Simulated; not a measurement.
Boundaries of a thin layer scatter phonons, so a film can conduct heat less well than the bulk crystal.

The yardstick is GaAs. Boundaries 500 nm apart add a scattering rate |v|/L to each mode. Flux 1 GW/m² across the layer.

Methods, by column: bulk κ: LDA, phonon Boltzmann equation with three-phonon and isotope scattering, 300 K, full solution, mean over directions; bulk κ by relaxation time, film κ, the median mean free path: LDA, phonon Boltzmann equation with three-phonon and isotope scattering, 300 K, relaxation-time approximation, particle-like part only. The wave-like (coherence) part of heat transport is in the first column alone. It is small in good conductors but matters in AgCl, where it, and not the full solution, makes most of the step from 0.64 to 0.90; AgCl's film κ is therefore too low here and its temperature drop too high.

Runs started from generated or typed cells of the structure named: MgS; ZnS; GaAs. Spin–orbit coupling is left out unless named.

```csv
crystal,bulk κ (W/(m·K)),"bulk κ, relaxation time (W/(m·K))",κ at 500 nm (W/(m·K)),median mean free path (nm),measured κ near 300 K (W/(m·K))
MgS (rock salt),26,24,20,23,–
SrO (rock salt),15,14,9.3,120,–
ZnS (wurtzite),60,58,31,590,–
NaCl (rock salt),11,9.0,8.5,13,7.10
KBr (rock salt),4.8,4.4,4.2,15,3.40
AgCl (rock salt),0.90,0.64,0.64,0.89,1
"GaAs (zinc blende), reference",44,42,28,200,–
NaI (rock salt),4.2,3.8,3.5,28,1.80
```

Definitions used: share kept = film value/bulk value, both by relaxation time; drop = flux × thickness/κ, with κ held at its 300 K value (for KBr, NaI and above all AgCl the drop is so large that it is only a formal figure, since κ changes with temperature); relative value = κ_film/κ_film,ref.

Question: From the table, find share kept, temperature drop and relative film κ for KBr.

Answer: 
1. share kept: 100 × 4.2/4.4 = 95 %
2. temperature drop: 1 GW/m² × 500 nm/4.2 = 120 K
3. relative film κ: 4.2/28 = 0.150

Question: Put the candidates in order of relative film κ, highest first.

Answer: The same steps for every row:

```csv
crystal,share kept (%),temperature drop (K),film κ (relative)
MgS (rock salt),83,25,0.71
SrO (rock salt),66,54,0.33
ZnS (wurtzite),53,16,1.11
NaCl (rock salt),94,59,0.30
KBr (rock salt),95,120,0.150
AgCl (rock salt),100,780,0.023
"GaAs (zinc blende), reference",67,18,1.00
NaI (rock salt),92,140,0.125
```

Ranking by relative film κ, highest first: ZnS (1.11 ± 0.20) ≈ GaAs (1.00 ± 0.18), MgS (0.71 ± 0.13), SrO (0.33 ± 0.060) ≈ NaCl (0.30 ± 0.055), KBr (0.150 ± 0.027) ≈ NaI (0.125 ± 0.023), AgCl (0.023 ± 0.0041). The ± follows from allowances picked for this note (film κ 15 %, 10 % for the model), carried to first order and added in quadrature, each row's own inputs moving alone; ≈ joins neighbours closer than their two ± added in quadrature. For NaCl, KBr and NaI the ± is too narrow to stand for the true error: their computed bulk κ lies 41 to 133 % above measurement. 0 of the 7 others clearly beat the reference on this figure.

Question: How does bulk κ go with the median mean free path in this set, and what is the usual reason?

Answer: Bulk κ rises with the median mean free path in these rows (rank correlation 0.79 over 8 rows). The usual reason: κ is heat capacity times speed times path, and the path varies most.

Bulk κ, computed minus measured: NaCl +55 %, KBr +41 %, AgCl −10 %, NaI +133 %.

Four-phonon, defect and interface scattering are left out, and supercells and meshes follow a common rule, not a convergence test for each crystal. Values belong to the structures named, which need not be the stable ones; other polymorphs differ. The rows are a sample and no shortlist: familiar crystals first, some related and some not, whatever their agreement with measurement; tables with many equal figures were not kept. As a rule kept out of such tables: 4f compounds, open-shell compounds run without a Hubbard term, cells found unstable in the tests at hand, cells close to a higher symmetry, and runs set to a pressure or over 12 % in volume from the crystal's fullest run. A dash marks a value that is not given here.

A measured value of the kinds listed is shown where the reference table holds a checked lead value of that kind for the structure, not marked there as doubtful, approximate or recalled, whatever its agreement with ours; values from the Materials Project, the COD, web pages and sources after 2024 are not used, and direct gaps only where our runs find the gap direct. Sources of the measured entries: NaCl κ (lattice; room temperature; 300 K), KBr κ (lattice; room temperature; 300 K), AgCl κ (lattice; room temperature; 300 K), NaI κ (lattice; room temperature; 300 K), as given in Toher et al. 2017, arXiv:1611.05714. Differences from them hold thermal and zero-point effects unless the basis says static lattice.
